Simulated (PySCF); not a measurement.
PySCF input (M06-L/def2-TZVPD):

```python
from pyscf import gto, scf, dft

mol = gto.M(
    atom='''
    O    -0.00000000   -0.00000000   -0.10852476
    H     0.00000000    0.00000000    0.86819804
    ''',
    basis='def2-tzvpd',
    charge=0,
    spin=1,
    symmetry='C2v',
    verbose=4,
)

mf = dft.UKS(mol, xc='m06l').density_fit(auxbasis='def2-universal-jkfit')
mf.grids.level = 4
mf.conv_tol = 1e-9
mf.max_cycle = 100
mf.max_memory = 1500
mf.kernel()
if not mf.converged:
    mf = mf.newton()
    mf.kernel(mf.make_rdm1())
mf.analyze()
```

Output:

```
PySCF version 2.14.0

[INPUT] verbose = 4
[INPUT] num. atoms = 2
[INPUT] num. electrons = 9
[INPUT] charge = 0
[INPUT] spin (= nelec alpha-beta = 2S) = 1
[INPUT] symmetry C2v subgroup None
[INPUT] Mole.unit = angstrom
[INPUT] Symbol           X                Y                Z      unit          X                Y                Z       unit  Magmom
[INPUT]  1 O      0.000000000000   0.000000000000  -0.108524760000 AA    0.000000000000   0.000000000000  -0.205082074134 Bohr   0.0
[INPUT]  2 H      0.000000000000   0.000000000000   0.868198040000 AA    0.000000000000   0.000000000000   1.640656517484 Bohr   0.0

nuclear repulsion = 4.33430824729391
point group symmetry = Coov, use subgroup C2v
symmetry origin: [ 0.00000000e+00  0.00000000e+00 -8.39878278e-09]
symmetry axis x: [1. 0. 0.]
symmetry axis y: [0. 1. 0.]
symmetry axis z: [0. 0. 1.]
num. orbitals of irrep A1 = 23
num. orbitals of irrep A2 = 4
num. orbitals of irrep B1 = 11
num. orbitals of irrep B2 = 11
number of shells = 19
number of NR pGTOs = 66
number of NR cGTOs = 49
basis = def2-tzvpd
ecp = {}

******** <class 'pyscf.df.df_jk.DFSymAdaptedUKS'> ********
method = DFSymAdaptedUKS
initial guess = minao
damping factor = 0
level_shift factor = 0
DIIS = <class 'pyscf.scf.diis.CDIIS'>
diis_start_cycle = 1
diis_space = 8
diis_damp = 0
SCF conv_tol = 1e-09
SCF conv_tol_grad = None
SCF max_cycles = 100
direct_scf = False
number electrons alpha = 5  beta = 4
XC library pyscf.dft.libxc version 7.1.2
    S. Lehtola, C. Steigemann, M. J. T. Oliveira, and M. A. L. Marques,  SoftwareX 7, 1–5 (2018)
XC functionals = m06l
    Y. Zhao and D. G. Truhlar,  J. Chem. Phys. 125, 194101 (2006)
    Y. Zhao and D. G. Truhlar,  J. Chem. Phys. 125, 194101 (2006)
    Y. Zhao and D. G. Truhlar,  Theor. Chem. Acc. 120, 215 (2008)
radial grids:
    Treutler-Ahlrichs [JCP 102, 346 (1995); DOI:10.1063/1.469408] (M4) radial grids

becke partition: Becke, JCP 88, 2547 (1988); DOI:10.1063/1.454033
pruning grids: <function nwchem_prune>
grids dens level: 4
symmetrized grids: C2v
atomic radii adjust function: <function treutler_atomic_radii_adjust>
small_rho_cutoff = 0
Freeze 0 electrons in irreps []
    9 free electrons in irreps A1 A2 B1 B2
Set gradient conv threshold to 3.16228e-05
tot grids = 43968
init E= -75.6658488374786
alpha HOMO (B1) = -0.375514790938944  LUMO (A1) = 0.0138751591722226
beta  HOMO (B1) = -0.375514790938944  LUMO (B2) = -0.375514790938943

WARN: HOMO -0.375514790938944 >= LUMO -0.375514790938943

WARN: alpha-B1 HOMO -0.375514790938944 > system LUMO -0.375514790938943

WARN: alpha-B2 HOMO -0.375514790938944 > system LUMO -0.375514790938943

WARN: beta-B1 HOMO -0.375514790938944 > system LUMO -0.375514790938943

cycle= 1 E= -75.7257209684717  delta_E= -0.0599  |g|= 0.264  |ddm|= 0.634
alpha HOMO (B1) = -0.220560123635186  LUMO (A1) = 0.0117854475864547
beta  HOMO (B1) = -0.190942283547274  LUMO (B2) = -0.131251612391412
  HOMO = -0.190942283547  LUMO = -0.131251612391  gap/eV = 1.62427
cycle= 2 E= -75.708753643766  delta_E= 0.017  |g|= 0.347  |ddm|= 0.32
alpha HOMO (B1) = -0.311949954105363  LUMO (A1) = 0.00728610835783172
beta  HOMO (B1) = -0.279282757563757  LUMO (B2) = -0.206375672332631
  HOMO = -0.279282757564  LUMO = -0.206375672333  gap/eV = 1.98390
cycle= 3 E= -75.7534238102447  delta_E= -0.0447  |g|= 0.0252  |ddm|= 0.185
alpha HOMO (B1) = -0.306177621908469  LUMO (A1) = 0.00851210677624437
beta  HOMO (B1) = -0.27246194216958  LUMO (B2) = -0.191203196468221
  HOMO = -0.27246194217  LUMO = -0.191203196468  gap/eV = 2.21116
cycle= 4 E= -75.7536780493144  delta_E= -0.000254  |g|= 0.00575  |ddm|= 0.0204
alpha HOMO (B1) = -0.307487928132392  LUMO (A1) = 0.00782569941129196
beta  HOMO (B1) = -0.273224368723486  LUMO (B2) = -0.190934955167176
  HOMO = -0.273224368723  LUMO = -0.190934955167  gap/eV = 2.23921
cycle= 5 E= -75.7536924705918  delta_E= -1.44e-05  |g|= 0.00113  |ddm|= 0.0046
alpha HOMO (B1) = -0.307609912424891  LUMO (A1) = 0.00809544530580553
beta  HOMO (B1) = -0.273026876595371  LUMO (B2) = -0.190752889659137
  HOMO = -0.273026876595  LUMO = -0.190752889659  gap/eV = 2.23879
cycle= 6 E= -75.7536933516592  delta_E= -8.81e-07  |g|= 0.000213  |ddm|= 0.00138
alpha HOMO (B1) = -0.307662015131107  LUMO (A1) = 0.00817526113220879
beta  HOMO (B1) = -0.272985524366967  LUMO (B2) = -0.190720696283033
  HOMO = -0.272985524367  LUMO = -0.190720696283  gap/eV = 2.23854
cycle= 7 E= -75.7536933993953  delta_E= -4.77e-08  |g|= 2.9e-05  |ddm|= 0.000328
alpha HOMO (B1) = -0.307654900324116  LUMO (A1) = 0.00817637180420405
beta  HOMO (B1) = -0.27297360203281  LUMO (B2) = -0.190713378943902
  HOMO = -0.272973602033  LUMO = -0.190713378944  gap/eV = 2.23841
cycle= 8 E= -75.7536934000695  delta_E= -6.74e-10  |g|= 5.12e-06  |ddm|= 4.39e-05
alpha HOMO (B1) = -0.307657908738263  LUMO (A1) = 0.00817746727242508
beta  HOMO (B1) = -0.272976770890772  LUMO (B2) = -0.190716027508272
  HOMO = -0.272976770891  LUMO = -0.190716027508  gap/eV = 2.23843
Extra cycle  E= -75.7536934000719  delta_E= -2.37e-12  |g|= 5.86e-06  |ddm|= 8.97e-06
converged SCF energy = -75.7536934000719  <S^2> = 0.7549418  2S+1 = 2.0049357
**** SCF Summaries ****
Total Energy =                         -75.753693400071910
Nuclear Repulsion Energy =               4.334308247293910
One-electron Energy =                 -112.639463410397255
Two-electron Energy =                   32.551461763031440
Two-electron Coulomb Energy =           41.440435631031036
DFT Exchange-Correlation Energy =       -8.888973867999596
HOMO-LUMO gap [eV] =                     2.238428842473364
Wave-function symmetry = B2
alpha occupancy for each irrep:     A1   A2   B1   B2
                                     3    0    1    1
beta  occupancy for each irrep:     A1   A2   B1   B2
                                     3    0    1    0
**** MO energy ****
alpha MO #1 (A1 #1), energy= -19.0375731705522 occ= 1
alpha MO #2 (A1 #2), energy= -0.999306782359547 occ= 1
alpha MO #3 (A1 #3), energy= -0.445924542183633 occ= 1
alpha MO #4 (B2 #1), energy= -0.375554536598354 occ= 1
alpha MO #5 (B1 #1), energy= -0.307657908738263 occ= 1
alpha MO #6 (A1 #4), energy= 0.00817746727242508 occ= 0
alpha MO #7 (B2 #2), energy= 0.0683355638813583 occ= 0
alpha MO #8 (B1 #2), energy= 0.0840754111910427 occ= 0
alpha MO #9 (A1 #5), energy= 0.0861253022960753 occ= 0
alpha MO #10 (A1 #6), energy= 0.15763000545175 occ= 0
alpha MO #11 (B2 #3), energy= 0.207664421036685 occ= 0
alpha MO #12 (B1 #3), energy= 0.21350347174098 occ= 0
alpha MO #13 (A1 #7), energy= 0.251913634024262 occ= 0
alpha MO #14 (A1 #8), energy= 0.388322283198789 occ= 0
alpha MO #15 (A2 #1), energy= 0.389577745080792 occ= 0
alpha MO #16 (A1 #9), energy= 0.434517444651092 occ= 0
alpha MO #17 (B2 #4), energy= 0.488518834948256 occ= 0
alpha MO #18 (B1 #4), energy= 0.491775273851668 occ= 0
alpha MO #19 (B2 #5), energy= 0.594813339911218 occ= 0
alpha MO #20 (B1 #5), energy= 0.603758969357711 occ= 0
alpha MO #21 (A1 #10), energy= 0.620123964562261 occ= 0
alpha MO #22 (A1 #11), energy= 0.663684697290435 occ= 0
alpha MO #23 (A1 #12), energy= 0.882811574730233 occ= 0
alpha MO #24 (B2 #6), energy= 1.50969418207555 occ= 0
alpha MO #25 (B1 #6), energy= 1.53890126240648 occ= 0
alpha MO #26 (A1 #13), energy= 1.64771443831562 occ= 0
alpha MO #27 (A2 #2), energy= 1.65679909112651 occ= 0
alpha MO #28 (A1 #14), energy= 1.69773022146753 occ= 0
alpha MO #29 (B2 #7), energy= 2.08274029958162 occ= 0
alpha MO #30 (B1 #7), energy= 2.11834164877269 occ= 0
alpha MO #31 (A1 #15), energy= 2.44226305759744 occ= 0
alpha MO #32 (B2 #8), energy= 2.695797550252 occ= 0
alpha MO #33 (A1 #16), energy= 2.73835497627783 occ= 0
alpha MO #34 (B1 #8), energy= 2.76490765664113 occ= 0
alpha MO #35 (A1 #17), energy= 3.02309531037103 occ= 0
alpha MO #36 (A1 #18), energy= 3.83340695854645 occ= 0
alpha MO #37 (A2 #3), energy= 5.16996653049865 occ= 0
alpha MO #38 (A1 #19), energy= 5.17010860826638 occ= 0
alpha MO #39 (B1 #9), energy= 5.1795551198343 occ= 0
alpha MO #40 (B2 #9), energy= 5.17983773901583 occ= 0
alpha MO #41 (B2 #10), energy= 5.4582195061035 occ= 0
alpha MO #42 (B1 #10), energy= 5.51796515804057 occ= 0
alpha MO #43 (A1 #20), energy= 6.20275787409732 occ= 0
alpha MO #44 (A2 #4), energy= 6.36893432797805 occ= 0
alpha MO #45 (A1 #21), energy= 6.3750412618941 occ= 0
alpha MO #46 (B2 #11), energy= 6.4764995989858 occ= 0
alpha MO #47 (B1 #11), energy= 6.5460364514023 occ= 0
alpha MO #48 (A1 #22), energy= 7.0819737385649 occ= 0
alpha MO #49 (A1 #23), energy= 43.5606541295125 occ= 0
beta  MO #1 (A1 #1), energy= -19.0137709607692 occ= 1
beta  MO #2 (A1 #2), energy= -0.897625866579482 occ= 1
beta  MO #3 (A1 #3), energy= -0.412751584504328 occ= 1
beta  MO #4 (B1 #1), energy= -0.272976770890772 occ= 1
beta  MO #5 (B2 #1), energy= -0.190716027508272 occ= 0
beta  MO #6 (A1 #4), energy= 0.00596961922805406 occ= 0
beta  MO #7 (B1 #2), energy= 0.076608825439031 occ= 0
beta  MO #8 (A1 #5), energy= 0.0829036174989923 occ= 0
beta  MO #9 (B2 #2), energy= 0.0989287270270746 occ= 0
beta  MO #10 (A1 #6), energy= 0.160847852556223 occ= 0
beta  MO #11 (B2 #3), energy= 0.205984015230388 occ= 0
beta  MO #12 (B1 #3), energy= 0.20797633807861 occ= 0
beta  MO #13 (A1 #7), energy= 0.2386993259408 occ= 0
beta  MO #14 (A1 #8), energy= 0.36214843209541 occ= 0
beta  MO #15 (A2 #1), energy= 0.382079257413023 occ= 0
beta  MO #16 (A1 #9), energy= 0.427536300085848 occ= 0
beta  MO #17 (B1 #4), energy= 0.484005218654414 occ= 0
beta  MO #18 (B2 #4), energy= 0.490910110848145 occ= 0
beta  MO #19 (B1 #5), energy= 0.6001450728822 occ= 0
beta  MO #20 (B2 #5), energy= 0.629562609678168 occ= 0
beta  MO #21 (A1 #10), energy= 0.629967889228997 occ= 0
beta  MO #22 (A1 #11), energy= 0.658893055989072 occ= 0
beta  MO #23 (A1 #12), energy= 0.905063682129807 occ= 0
beta  MO #24 (B2 #6), energy= 1.51869602772325 occ= 0
beta  MO #25 (B1 #6), energy= 1.53109287443669 occ= 0
beta  MO #26 (A1 #13), energy= 1.69621513161705 occ= 0
beta  MO #27 (A2 #2), energy= 1.70693897793272 occ= 0
beta  MO #28 (A1 #14), energy= 1.72435656847891 occ= 0
beta  MO #29 (B2 #7), energy= 2.11299194240778 occ= 0
beta  MO #30 (B1 #7), energy= 2.11324373209691 occ= 0
beta  MO #31 (A1 #15), energy= 2.40705885272585 occ= 0
beta  MO #32 (A1 #16), energy= 2.72364787547203 occ= 0
beta  MO #33 (B1 #8), energy= 2.7335764053851 occ= 0
beta  MO #34 (B2 #8), energy= 2.79522598843728 occ= 0
beta  MO #35 (A1 #17), energy= 3.03597057948915 occ= 0
beta  MO #36 (A1 #18), energy= 3.82511367846202 occ= 0
beta  MO #37 (A2 #3), energy= 5.21319401004847 occ= 0
beta  MO #38 (A1 #19), energy= 5.2249336762282 occ= 0
beta  MO #39 (B2 #9), energy= 5.25090318038335 occ= 0
beta  MO #40 (B1 #9), energy= 5.26400249733108 occ= 0
beta  MO #41 (B1 #10), energy= 5.52177112566242 occ= 0
beta  MO #42 (B2 #10), energy= 5.52312099094144 occ= 0
beta  MO #43 (A1 #20), energy= 6.20105792478273 occ= 0
beta  MO #44 (A2 #4), energy= 6.41405790845845 occ= 0
beta  MO #45 (A1 #21), energy= 6.50956671575134 occ= 0
beta  MO #46 (B1 #11), energy= 6.53766067133235 occ= 0
beta  MO #47 (B2 #11), energy= 6.54450902652058 occ= 0
beta  MO #48 (A1 #22), energy= 7.0266191362453 occ= 0
beta  MO #49 (A1 #23), energy= 43.5610140728812 occ= 0
 ** Mulliken pop alpha/beta on meta-lowdin orthogonal AOs **
 ** Mulliken pop       alpha | beta **
pop of  0 O 1s        0.99998 | 0.99999
pop of  0 O 2s        0.92374 | 0.90695
pop of  0 O 3s        0.00197 | 0.00281
pop of  0 O 4s        0.00042 | 0.00048
pop of  0 O 5s        0.00006 | 0.00012
pop of  0 O 6s        0.00000 | 0.00002
pop of  0 O 2px       0.99631 | 0.99307
pop of  0 O 2py       0.99711 | 0.00000
pop of  0 O 2pz       0.76049 | 0.74236
pop of  0 O 3px       0.00054 | 0.00262
pop of  0 O 3py       0.00021 | 0.00000
pop of  0 O 3pz       0.00164 | 0.00119
pop of  0 O 4px       0.00015 | 0.00006
pop of  0 O 4py       0.00022 | 0.00000
pop of  0 O 4pz       0.00052 | 0.00035
pop of  0 O 5px       0.00020 | 0.00045
pop of  0 O 5py       0.00004 | 0.00000
pop of  0 O 5pz       0.00005 | 0.00010
pop of  0 O 3dxy      0.00000 | 0.00000
pop of  0 O 3dyz      0.00119 | 0.00000
pop of  0 O 3dz^2     0.00367 | 0.00358
pop of  0 O 3dxz      0.00118 | 0.00124
pop of  0 O 3dx2-y2    0.00025 | 0.00020
pop of  0 O 4dxy      0.00000 | 0.00000
pop of  0 O 4dyz      0.00024 | 0.00000
pop of  0 O 4dz^2     0.00042 | 0.00037
pop of  0 O 4dxz      0.00029 | 0.00032
pop of  0 O 4dx2-y2    0.00000 | 0.00000
pop of  0 O 5dxy      0.00000 | 0.00000
pop of  0 O 5dyz      0.00005 | 0.00000
pop of  0 O 5dz^2     0.00006 | 0.00010
pop of  0 O 5dxz      0.00007 | 0.00008
pop of  0 O 5dx2-y2    0.00001 | 0.00001
pop of  0 O 4f-3      0.00004 | 0.00000
pop of  0 O 4f-2      0.00000 | 0.00000
pop of  0 O 4f-1      0.00001 | 0.00000
pop of  0 O 4f+0      0.00021 | 0.00035
pop of  0 O 4f+1      0.00003 | 0.00006
pop of  0 O 4f+2      0.00002 | 0.00000
pop of  0 O 4f+3      0.00004 | 0.00000
pop of  1 H 1s        0.29573 | 0.32985
pop of  1 H 2s        0.00731 | 0.00770
pop of  1 H 3s        0.00328 | 0.00310
pop of  1 H 2px       0.00113 | 0.00210
pop of  1 H 2py       0.00032 | 0.00000
pop of  1 H 2pz       0.00013 | 0.00032
pop of  1 H 3px       0.00006 | 0.00001
pop of  1 H 3py       0.00056 | 0.00000
pop of  1 H 3pz       0.00003 | 0.00007
In total             5.00000 | 4.00000
 ** Mulliken atomic charges   ( Nelec_alpha | Nelec_beta ) **
charge of  0O =     -0.34832  (     4.69146      3.65686 )
charge of  1H =      0.34832  (     0.30854      0.34314 )
Dipole moment(X, Y, Z, Debye):  0.00000,  0.00000,  1.61652
```
